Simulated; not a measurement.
# AlO (quartet): wB97M-V, B2PLYP over a scan of the distance Al1–O2, 6-31G

How well do these functionals follow the top wave-function level for AlO (quartet) over a scan of the distance Al1–O2?

The runs use an electronic-structure code, Gaussian basis; 6-31G, all electrons in the functionals, frozen cores in the correlation of double hybrids and RPA.

To be run: wB97M-V, B2PLYP, at 1.459 Å; 1.629 Å; 1.784 Å; 1.992 Å; 2.175 Å; 2.495 Å; 2.877 Å; 3.228 Å; 3.946 Å; 4.839 Å; 6.213 Å.

32 further runs of the same task are left out: 10 for a known fault of the program, 16 that didn't finish, 6 set aside as unsound or not needed.

## (1) The geometry

The geometry derives from a PBE0/def2-TZVP stationary point (not a proven minimum). One bond is set to the value named and the two fragments are kept rigid.

2 atoms, charge 0, spin multiplicity 4.

Atoms are counted from 1 here; the program's logs count them from 0.

Bond lengths: Al1–O2 1.784 Å.

Geometry (Å):

```xyz
2

Al    0.0000    0.0000    0.0000
O     0.0000    0.0000    1.7841
```

No dispersion term is added; wB97M-V holds VV10 nonlocal correlation.

The geometry shown and the zero of energy belong to the point 1.784 Å. The yardstick, FCI, and other wave-function levels (R restricted, U unrestricted, valence and pair active spaces) come from earlier runs.

## (2) wB97M-V, 1.459 Å

in.yaml

```yaml
crystal:
  periodic: [false, false, false]
  atoms:
    - {symbol: Al, position_ang: [0.000000, 0.000000, 0.000000]}
    - {symbol: O, position_ang: [0.000000, 0.000000, 1.459000]}
basis:
  gaussian: {orbitals: 6-31G}
magnetization: {spin_polarized: true, initial_magnetization: 3}
hamiltonian: {xc: {name: wB97M-V}}
output: {orbitals: {seedname: orbitals}}
```

Launch:

```
$ dft run in.yaml --threads 1 --pin off --events-out ev --progress --plain --max-ram 2393MiB
```

The program printed (excerpt; [...] marks lines left out):

```text
Functional definition: wB97M-V
  name "wB97M-V"
  cite "Mardirossian & Head-Gordon, J. Chem. Phys. 144, 214110 (2016) doi:10.1063/1.4952647"
  cite "Becke, J. Chem. Phys. 107, 8554 (1997) doi:10.1063/1.475007"
  cite "Vydrov & Van Voorhis, J. Chem. Phys. 133, 244103 (2010) doi:10.1063/1.3521275"
  # Of w^i u^j: cxij and so on, Table III.
[...]
  gx(w, u) = 1 - cx + cx01*u + cx10*w
  gss(w, u) = css00 + css04*u^4 + css10*w + css20*w^2 + css43*w^4*u^3
  gos(w, u) = cos00 + cos10*w + (cos20 + cos21*u)*w^2 + (cos60 + cos61*u)*w^6
[...]
      + integral(e_c_pw_mod_opposite_spin*gos(b97_w_opposite, b97_u_opposite)) + vv10(b, c)
218 factors; integrals over basis functions are off by at most 1.1e-4 eV
108 factors; integrals over basis functions are off by at most 2.8e-6 eV
[...]
mean field -8634.05935641 eV, -317.2958289725 hartree, gradient 1.3e-5 eV, S^2 3.751489; 4 other end points of the search recorded, 0 dependent functions left out
reference -8634.05938818 eV, -317.2958301398 hartree; 12, 9 occupied and 10, 13 virtual orbitals, 218 factors
Total energy: -8634.05938818 eV, -317.2958301398 hartree
```

It took 7 s on 1 thread of Arm Neoverse V2, shared host.

From the report: ⟨S²⟩ of the determinant 3.751 (pure quartet: 3.75).

## (3) wB97M-V, 1.629 Å

Edit in.yaml of step 2 so:

```diff
@@ -4,3 +4,3 @@
     - {symbol: Al, position_ang: [0.000000, 0.000000, 0.000000]}
-    - {symbol: O, position_ang: [0.000000, 0.000000, 1.459000]}
+    - {symbol: O, position_ang: [0.000000, 0.000000, 1.629000]}
 basis:
```

Launched as before.

The program printed (excerpt; [...] marks lines left out):

```text
Functional definition: wB97M-V
  name "wB97M-V"
  cite "Mardirossian & Head-Gordon, J. Chem. Phys. 144, 214110 (2016) doi:10.1063/1.4952647"
  cite "Becke, J. Chem. Phys. 107, 8554 (1997) doi:10.1063/1.475007"
  cite "Vydrov & Van Voorhis, J. Chem. Phys. 133, 244103 (2010) doi:10.1063/1.3521275"
  # Of w^i u^j: cxij and so on, Table III.
[...]
  gx(w, u) = 1 - cx + cx01*u + cx10*w
  gss(w, u) = css00 + css04*u^4 + css10*w + css20*w^2 + css43*w^4*u^3
  gos(w, u) = cos00 + cos10*w + (cos20 + cos21*u)*w^2 + (cos60 + cos61*u)*w^6
[...]
      + integral(e_c_pw_mod_opposite_spin*gos(b97_w_opposite, b97_u_opposite)) + vv10(b, c)
214 factors; integrals over basis functions are off by at most 1.4e-4 eV
108 factors; integrals over basis functions are off by at most 3.0e-6 eV
[...]
mean field -8636.18064268 eV, -317.3737848050 hartree, gradient 2.0e-5 eV, S^2 3.752570; 3 other end points of the search recorded, 0 dependent functions left out
reference -8636.18067499 eV, -317.3737859922 hartree; 12, 9 occupied and 10, 13 virtual orbitals, 214 factors
Total energy: -8636.18067499 eV, -317.3737859922 hartree
```

Run time: 6.5 s. Hardware: 1 thread of Arm Neoverse V2, shared host.

From the report: ⟨S²⟩ of the determinant 3.753 (pure quartet: 3.75).

## (4) wB97M-V, 1.784 Å

Edit in.yaml of step 3 so:

```diff
@@ -4,3 +4,3 @@
     - {symbol: Al, position_ang: [0.000000, 0.000000, 0.000000]}
-    - {symbol: O, position_ang: [0.000000, 0.000000, 1.629000]}
+    - {symbol: O, position_ang: [0.000000, 0.000000, 1.784100]}
 basis:
```

Launched as before.

The program printed (excerpt; [...] marks lines left out):

```text
Functional definition: wB97M-V
  name "wB97M-V"
  cite "Mardirossian & Head-Gordon, J. Chem. Phys. 144, 214110 (2016) doi:10.1063/1.4952647"
  cite "Becke, J. Chem. Phys. 107, 8554 (1997) doi:10.1063/1.475007"
  cite "Vydrov & Van Voorhis, J. Chem. Phys. 133, 244103 (2010) doi:10.1063/1.3521275"
  # Of w^i u^j: cxij and so on, Table III.
[...]
  gx(w, u) = 1 - cx + cx01*u + cx10*w
  gss(w, u) = css00 + css04*u^4 + css10*w + css20*w^2 + css43*w^4*u^3
  gos(w, u) = cos00 + cos10*w + (cos20 + cos21*u)*w^2 + (cos60 + cos61*u)*w^6
[...]
      + integral(e_c_pw_mod_opposite_spin*gos(b97_w_opposite, b97_u_opposite)) + vv10(b, c)
213 factors; integrals over basis functions are off by at most 1.6e-4 eV
108 factors; integrals over basis functions are off by at most 3.1e-6 eV
[...]
mean field -8636.85039880 eV, -317.3983978886 hartree, gradient 1.3e-5 eV, S^2 3.754979; 3 other end points of the search recorded, 0 dependent functions left out
reference -8636.85043117 eV, -317.3983990779 hartree; 12, 9 occupied and 10, 13 virtual orbitals, 213 factors
Total energy: -8636.85043117 eV, -317.3983990779 hartree
```

Wall time 6 s (1 thread of Arm Neoverse V2, shared host).

From the report: ⟨S²⟩ of the determinant 3.755 (pure quartet: 3.75).

## (5) wB97M-V, 1.992 Å

Edit in.yaml of step 4 so:

```diff
@@ -4,3 +4,3 @@
     - {symbol: Al, position_ang: [0.000000, 0.000000, 0.000000]}
-    - {symbol: O, position_ang: [0.000000, 0.000000, 1.784100]}
+    - {symbol: O, position_ang: [0.000000, 0.000000, 1.992000]}
 basis:
```

The command is unchanged.

The program printed (excerpt; [...] marks lines left out):

```text
Functional definition: wB97M-V
  name "wB97M-V"
  cite "Mardirossian & Head-Gordon, J. Chem. Phys. 144, 214110 (2016) doi:10.1063/1.4952647"
  cite "Becke, J. Chem. Phys. 107, 8554 (1997) doi:10.1063/1.475007"
  cite "Vydrov & Van Voorhis, J. Chem. Phys. 133, 244103 (2010) doi:10.1063/1.3521275"
  # Of w^i u^j: cxij and so on, Table III.
[...]
  gx(w, u) = 1 - cx + cx01*u + cx10*w
  gss(w, u) = css00 + css04*u^4 + css10*w + css20*w^2 + css43*w^4*u^3
  gos(w, u) = cos00 + cos10*w + (cos20 + cos21*u)*w^2 + (cos60 + cos61*u)*w^6
[...]
      + integral(e_c_pw_mod_opposite_spin*gos(b97_w_opposite, b97_u_opposite)) + vv10(b, c)
213 factors; integrals over basis functions are off by at most 1.8e-4 eV
108 factors; integrals over basis functions are off by at most 2.5e-6 eV
[...]
mean field -8636.89573122 eV, -317.4000638240 hartree, gradient 8.2e-6 eV, S^2 3.762540; 4 other end points of the search recorded, 0 dependent functions left out
reference -8636.89576351 eV, -317.4000650106 hartree; 12, 9 occupied and 10, 13 virtual orbitals, 213 factors
Total energy: -8636.89576351 eV, -317.4000650106 hartree
```

Run time: 7 s. Hardware: 1 thread of Arm Neoverse V2, shared host.

From the report: ⟨S²⟩ of the determinant 3.763 (pure quartet: 3.75).

From 1.784 Å: -1.0 kcal/mol.

## (6) wB97M-V, 2.175 Å

Edit in.yaml of step 5 so:

```diff
@@ -4,3 +4,3 @@
     - {symbol: Al, position_ang: [0.000000, 0.000000, 0.000000]}
-    - {symbol: O, position_ang: [0.000000, 0.000000, 1.992000]}
+    - {symbol: O, position_ang: [0.000000, 0.000000, 2.175000]}
 basis:
```

Same command.

The program printed (excerpt; [...] marks lines left out):

```text
Functional definition: wB97M-V
  name "wB97M-V"
  cite "Mardirossian & Head-Gordon, J. Chem. Phys. 144, 214110 (2016) doi:10.1063/1.4952647"
  cite "Becke, J. Chem. Phys. 107, 8554 (1997) doi:10.1063/1.475007"
  cite "Vydrov & Van Voorhis, J. Chem. Phys. 133, 244103 (2010) doi:10.1063/1.3521275"
  # Of w^i u^j: cxij and so on, Table III.
[...]
  gx(w, u) = 1 - cx + cx01*u + cx10*w
  gss(w, u) = css00 + css04*u^4 + css10*w + css20*w^2 + css43*w^4*u^3
  gos(w, u) = cos00 + cos10*w + (cos20 + cos21*u)*w^2 + (cos60 + cos61*u)*w^6
[...]
      + integral(e_c_pw_mod_opposite_spin*gos(b97_w_opposite, b97_u_opposite)) + vv10(b, c)
213 factors; integrals over basis functions are off by at most 2.0e-4 eV
108 factors; integrals over basis functions are off by at most 2.6e-6 eV
[...]
mean field -8636.65745269 eV, -317.3913072496 hartree, gradient 9.2e-6 eV, S^2 3.772436; 4 other end points of the search recorded, 0 dependent functions left out
reference -8636.65748498 eV, -317.3913084363 hartree; 12, 9 occupied and 10, 13 virtual orbitals, 213 factors
Total energy: -8636.65748498 eV, -317.3913084363 hartree
```

Wall time 8.5 s (1 thread of Arm Neoverse V2, shared host).

From the report: ⟨S²⟩ of the determinant 3.772 (pure quartet: 3.75).

From 1.784 Å: +4.4 kcal/mol.

## (7) wB97M-V, 2.495 Å

in.yaml

```yaml
crystal:
  periodic: [false, false, false]
  atoms:
    - {symbol: Al, position_ang: [0.000000, 0.000000, 0.000000]}
    - {symbol: O, position_ang: [0.000000, 0.000000, 2.495000]}
basis:
  gaussian: {orbitals: 6-31G}
magnetization: {spin_polarized: true, initial_magnetization: 3}
hamiltonian: {xc: {name: wB97M-V}}
output: {forces: true, orbitals: {seedname: orbitals}}
```

Launched as before.

The program printed (excerpt; [...] marks lines left out):

```text
Functional definition: wB97M-V
  name "wB97M-V"
  cite "Mardirossian & Head-Gordon, J. Chem. Phys. 144, 214110 (2016) doi:10.1063/1.4952647"
  cite "Becke, J. Chem. Phys. 107, 8554 (1997) doi:10.1063/1.475007"
  cite "Vydrov & Van Voorhis, J. Chem. Phys. 133, 244103 (2010) doi:10.1063/1.3521275"
  # Of w^i u^j: cxij and so on, Table III.
[...]
  gx(w, u) = 1 - cx + cx01*u + cx10*w
  gss(w, u) = css00 + css04*u^4 + css10*w + css20*w^2 + css43*w^4*u^3
  gos(w, u) = cos00 + cos10*w + (cos20 + cos21*u)*w^2 + (cos60 + cos61*u)*w^6
[...]
      + integral(e_c_pw_mod_opposite_spin*gos(b97_w_opposite, b97_u_opposite)) + vv10(b, c)
213 factors; integrals over basis functions are off by at most 2.2e-4 eV
108 factors; integrals over basis functions are off by at most 2.7e-6 eV
[...]
mean field -8636.30847098 eV, -317.3784824084 hartree, gradient 6.0e-7 eV, S^2 3.770396; 5 other end points of the search recorded, 0 dependent functions left out
[...]
reference -8636.30850239 eV, -317.3784835627 hartree; 12, 9 occupied and 10, 13 virtual orbitals, 213 factors
Total energy: -8636.30850239 eV, -317.3784835627 hartree
Atom 0 at     0.000000     0.000000     0.000000 Å, force     0.000000     0.000000     0.685718 eV/Å
Atom 1 at     0.000000     0.000000     2.495000 Å, force    -0.000000     0.000000    -0.685718 eV/Å
Dipole moment:     0.000000    -0.000000    -0.223501 e Å
```

It took 12 s on 1 thread of Arm Neoverse V2, shared host.

From the report: ⟨S²⟩ of the determinant 3.770 (pure quartet: 3.75).

From 1.784 Å: +12.5 kcal/mol.

## (8) wB97M-V, 2.877 Å

Edit in.yaml of step 7 so:

```diff
@@ -4,3 +4,3 @@
     - {symbol: Al, position_ang: [0.000000, 0.000000, 0.000000]}
-    - {symbol: O, position_ang: [0.000000, 0.000000, 2.495000]}
+    - {symbol: O, position_ang: [0.000000, 0.000000, 2.877000]}
 basis:
```

Same command.

The program printed (excerpt; [...] marks lines left out):

```text
Functional definition: wB97M-V
  name "wB97M-V"
  cite "Mardirossian & Head-Gordon, J. Chem. Phys. 144, 214110 (2016) doi:10.1063/1.4952647"
  cite "Becke, J. Chem. Phys. 107, 8554 (1997) doi:10.1063/1.475007"
  cite "Vydrov & Van Voorhis, J. Chem. Phys. 133, 244103 (2010) doi:10.1063/1.3521275"
  # Of w^i u^j: cxij and so on, Table III.
[...]
  gx(w, u) = 1 - cx + cx01*u + cx10*w
  gss(w, u) = css00 + css04*u^4 + css10*w + css20*w^2 + css43*w^4*u^3
  gos(w, u) = cos00 + cos10*w + (cos20 + cos21*u)*w^2 + (cos60 + cos61*u)*w^6
[...]
      + integral(e_c_pw_mod_opposite_spin*gos(b97_w_opposite, b97_u_opposite)) + vv10(b, c)
213 factors; integrals over basis functions are off by at most 2.9e-4 eV
108 factors; integrals over basis functions are off by at most 2.7e-6 eV
[...]
mean field -8636.16606091 eV, -317.3732489349 hartree, gradient 9.8e-9 eV, S^2 3.754448; 8 other end points of the search recorded, 0 dependent functions left out
[...]
reference -8636.16609089 eV, -317.3732500366 hartree; 12, 9 occupied and 10, 13 virtual orbitals, 213 factors
Total energy: -8636.16609089 eV, -317.3732500366 hartree
Atom 0 at     0.000000     0.000000     0.000000 Å, force     0.000000    -0.000000     0.084337 eV/Å
Atom 1 at     0.000000     0.000000     2.877000 Å, force    -0.000000     0.000000    -0.084337 eV/Å
Dipole moment:    -0.023670     0.023700     0.028626 e Å
```

Run time: 34 s. Hardware: 1 thread of Arm Neoverse V2, shared host.

From the report: ⟨S²⟩ of the determinant 3.754 (pure quartet: 3.75).

From 1.784 Å: +15.8 kcal/mol.

## (9) wB97M-V, 3.228 Å

in.yaml

```yaml
crystal:
  periodic: [false, false, false]
  atoms:
    - {symbol: Al, position_ang: [0.000000, 0.000000, 0.000000]}
    - {symbol: O, position_ang: [0.000000, 0.000000, 3.228000]}
basis:
  gaussian: {orbitals: 6-31G}
magnetization: {spin_polarized: true, initial_magnetization: 3}
hamiltonian: {xc: {name: wB97M-V}}
output: {orbitals: {seedname: orbitals}}
```

Launched as before.

The program printed (excerpt; [...] marks lines left out):

```text
Functional definition: wB97M-V
  name "wB97M-V"
  cite "Mardirossian & Head-Gordon, J. Chem. Phys. 144, 214110 (2016) doi:10.1063/1.4952647"
  cite "Becke, J. Chem. Phys. 107, 8554 (1997) doi:10.1063/1.475007"
  cite "Vydrov & Van Voorhis, J. Chem. Phys. 133, 244103 (2010) doi:10.1063/1.3521275"
  # Of w^i u^j: cxij and so on, Table III.
[...]
  gx(w, u) = 1 - cx + cx01*u + cx10*w
  gss(w, u) = css00 + css04*u^4 + css10*w + css20*w^2 + css43*w^4*u^3
  gos(w, u) = cos00 + cos10*w + (cos20 + cos21*u)*w^2 + (cos60 + cos61*u)*w^6
[...]
      + integral(e_c_pw_mod_opposite_spin*gos(b97_w_opposite, b97_u_opposite)) + vv10(b, c)
213 factors; integrals over basis functions are off by at most 3.8e-4 eV
108 factors; integrals over basis functions are off by at most 2.6e-6 eV
[...]
mean field -8636.17290773 eV, -317.3735005509 hartree, gradient 1.8e-6 eV, S^2 3.753037; 5 other end points of the search recorded, 0 dependent functions left out
reference -8636.17293814 eV, -317.3735016682 hartree; 12, 9 occupied and 10, 13 virtual orbitals, 213 factors
Total energy: -8636.17293814 eV, -317.3735016682 hartree
```

Wall time 18 s (1 thread of Arm Neoverse V2, shared host).

From the report: ⟨S²⟩ of the determinant 3.753 (pure quartet: 3.75).

From 1.784 Å: +15.6 kcal/mol.

## (10) wB97M-V, 3.946 Å

in.yaml

```yaml
crystal:
  periodic: [false, false, false]
  atoms:
    - {symbol: Al, position_ang: [0.000000, 0.000000, 0.000000]}
    - {symbol: O, position_ang: [0.000000, 0.000000, 3.946000]}
basis:
  gaussian: {orbitals: 6-31G}
magnetization: {spin_polarized: true, initial_magnetization: 3}
hamiltonian: {xc: {name: wB97M-V}}
output: {forces: true, orbitals: {seedname: orbitals}}
```

The command is unchanged.

The program printed (excerpt; [...] marks lines left out):

```text
Functional definition: wB97M-V
  name "wB97M-V"
  cite "Mardirossian & Head-Gordon, J. Chem. Phys. 144, 214110 (2016) doi:10.1063/1.4952647"
  cite "Becke, J. Chem. Phys. 107, 8554 (1997) doi:10.1063/1.475007"
  cite "Vydrov & Van Voorhis, J. Chem. Phys. 133, 244103 (2010) doi:10.1063/1.3521275"
  # Of w^i u^j: cxij and so on, Table III.
[...]
  gx(w, u) = 1 - cx + cx01*u + cx10*w
  gss(w, u) = css00 + css04*u^4 + css10*w + css20*w^2 + css43*w^4*u^3
  gos(w, u) = cos00 + cos10*w + (cos20 + cos21*u)*w^2 + (cos60 + cos61*u)*w^6
[...]
      + integral(e_c_pw_mod_opposite_spin*gos(b97_w_opposite, b97_u_opposite)) + vv10(b, c)
213 factors; integrals over basis functions are off by at most 3.9e-4 eV
108 factors; integrals over basis functions are off by at most 3.3e-6 eV
[...]
mean field -8636.13827906 eV, -317.3722279708 hartree, gradient 4.5e-8 eV, S^2 3.752547; 3 other end points of the search recorded, 0 dependent functions left out
[...]
reference -8636.13831009 eV, -317.3722291110 hartree; 12, 9 occupied and 10, 13 virtual orbitals, 213 factors
Total energy: -8636.13831009 eV, -317.3722291110 hartree
Atom 0 at     0.000000     0.000000     0.000000 Å, force     0.000000    -0.000000     0.055356 eV/Å
Atom 1 at     0.000000     0.000000     3.946000 Å, force     0.000000     0.000000    -0.055356 eV/Å
Dipole moment:     0.000000    -0.000000     0.048701 e Å
```

It took 10 s on 1 thread of Arm Neoverse V2, shared host.

From the report: ⟨S²⟩ of the determinant 3.753 (pure quartet: 3.75).

From 1.784 Å: +16.4 kcal/mol.

## (11) wB97M-V, 4.839 Å

Edit in.yaml of step 10 so:

```diff
@@ -4,3 +4,3 @@
     - {symbol: Al, position_ang: [0.000000, 0.000000, 0.000000]}
-    - {symbol: O, position_ang: [0.000000, 0.000000, 3.946000]}
+    - {symbol: O, position_ang: [0.000000, 0.000000, 4.839000]}
 basis:
```

Same command.

The program printed (excerpt; [...] marks lines left out):

```text
Functional definition: wB97M-V
  name "wB97M-V"
  cite "Mardirossian & Head-Gordon, J. Chem. Phys. 144, 214110 (2016) doi:10.1063/1.4952647"
  cite "Becke, J. Chem. Phys. 107, 8554 (1997) doi:10.1063/1.475007"
  cite "Vydrov & Van Voorhis, J. Chem. Phys. 133, 244103 (2010) doi:10.1063/1.3521275"
  # Of w^i u^j: cxij and so on, Table III.
[...]
  gx(w, u) = 1 - cx + cx01*u + cx10*w
  gss(w, u) = css00 + css04*u^4 + css10*w + css20*w^2 + css43*w^4*u^3
  gos(w, u) = cos00 + cos10*w + (cos20 + cos21*u)*w^2 + (cos60 + cos61*u)*w^6
[...]
      + integral(e_c_pw_mod_opposite_spin*gos(b97_w_opposite, b97_u_opposite)) + vv10(b, c)
213 factors; integrals over basis functions are off by at most 3.2e-4 eV
108 factors; integrals over basis functions are off by at most 3.1e-6 eV
[...]
mean field -8636.09521832 eV, -317.3706455175 hartree, gradient 3.2e-9 eV, S^2 3.752125; 3 other end points of the search recorded, 0 dependent functions left out
[...]
reference -8636.09525068 eV, -317.3706467070 hartree; 12, 9 occupied and 10, 13 virtual orbitals, 213 factors
Total energy: -8636.09525068 eV, -317.3706467070 hartree
Atom 0 at     0.000000     0.000000     0.000000 Å, force    -0.000000    -0.000000     0.036103 eV/Å
Atom 1 at     0.000000     0.000000     4.839000 Å, force     0.000000     0.000000    -0.036103 eV/Å
Dipole moment:    -0.000000     0.000000     0.016860 e Å
```

Wall time 14 s (1 thread of Arm Neoverse V2, shared host).

From the report: ⟨S²⟩ of the determinant 3.752 (pure quartet: 3.75).

From 1.784 Å: +17.4 kcal/mol.

## (12) wB97M-V, 6.213 Å

Edit in.yaml of step 11 so:

```diff
@@ -4,3 +4,3 @@
     - {symbol: Al, position_ang: [0.000000, 0.000000, 0.000000]}
-    - {symbol: O, position_ang: [0.000000, 0.000000, 4.839000]}
+    - {symbol: O, position_ang: [0.000000, 0.000000, 6.213000]}
 basis:
```

Same command.

The program printed (excerpt; [...] marks lines left out):

```text
Functional definition: wB97M-V
  name "wB97M-V"
  cite "Mardirossian & Head-Gordon, J. Chem. Phys. 144, 214110 (2016) doi:10.1063/1.4952647"
  cite "Becke, J. Chem. Phys. 107, 8554 (1997) doi:10.1063/1.475007"
  cite "Vydrov & Van Voorhis, J. Chem. Phys. 133, 244103 (2010) doi:10.1063/1.3521275"
  # Of w^i u^j: cxij and so on, Table III.
[...]
  gx(w, u) = 1 - cx + cx01*u + cx10*w
  gss(w, u) = css00 + css04*u^4 + css10*w + css20*w^2 + css43*w^4*u^3
  gos(w, u) = cos00 + cos10*w + (cos20 + cos21*u)*w^2 + (cos60 + cos61*u)*w^6
[...]
      + integral(e_c_pw_mod_opposite_spin*gos(b97_w_opposite, b97_u_opposite)) + vv10(b, c)
213 factors; integrals over basis functions are off by at most 1.3e-4 eV
108 factors; integrals over basis functions are off by at most 3.1e-6 eV
[...]
mean field -8636.07256140 eV, -317.3698128913 hartree, gradient 1.0e-10 eV, S^2 3.751967; 6 other end points of the search recorded, 0 dependent functions left out
[...]
reference -8636.07259267 eV, -317.3698140403 hartree; 12, 9 occupied and 10, 13 virtual orbitals, 213 factors
Total energy: -8636.07259267 eV, -317.3698140403 hartree
Atom 0 at     0.000000     0.000000     0.000000 Å, force     0.000000     0.000000     0.004262 eV/Å
Atom 1 at     0.000000     0.000000     6.213000 Å, force    -0.000000    -0.000000    -0.004262 eV/Å
Dipole moment:     0.000000     0.000000     0.002699 e Å
```

Run time: 68 s. Hardware: 1 thread of Arm Neoverse V2, shared host.

From the report: ⟨S²⟩ of the determinant 3.752 (pure quartet: 3.75).

From 1.784 Å: +17.9 kcal/mol.

## (13) B2PLYP, 1.459 Å

in.yaml

```yaml
crystal:
  periodic: [false, false, false]
  atoms:
    - {symbol: Al, position_ang: [0.000000, 0.000000, 0.000000]}
    - {symbol: O, position_ang: [0.000000, 0.000000, 1.459000]}
basis:
  gaussian: {orbitals: 6-31G}
magnetization: {spin_polarized: true, initial_magnetization: 3}
hamiltonian: {xc: {name: B2PLYP}}
correlation: {electrons: outside_noble_gas}
```

Launched as before.

The program printed (excerpt; [...] marks lines left out):

```text
Functional definition: B2PLYP
  name "B2PLYP"
  cite "Grimme, J. Chem. Phys. 124, 034108 (2006) doi:10.1063/1.2148954"
  cite "Becke, Phys. Rev. A 38, 3098 (1988) doi:10.1103/PhysRevA.38.3098"
  cite "Lee, Yang & Parr, Phys. Rev. B 37, 785 (1988) doi:10.1103/PhysRevB.37.785"
[...]
218 factors; integrals over basis functions are off by at most 1.1e-4 eV
[...]
mean field -8628.82654051 eV, -317.1035265352 hartree, gradient 1.9e-6 eV, S^2 3.751831; 6 other end points of the search recorded, 0 dependent functions left out
6 core orbitals not correlated: weight in the atoms' cores, before any rotation towards them, 0.999 or more for the frozen orbitals, at most 0.001 for the correlated occupied ones
reference -8628.82664998 eV, -317.1035305582 hartree; 6, 3 occupied and 10, 13 virtual orbitals, 218 factors
second order -3.20509815 eV of doubles, -0.00000000 eV of singles
Total energy: -8629.69202649 eV, -317.1353325580 hartree
```

Run time: 1.8 s. Hardware: 1 thread of Arm Neoverse V2, shared host.

From the report: ⟨S²⟩ of the determinant 3.752 (pure quartet: 3.75).

(Continued in part 2 of 2.)
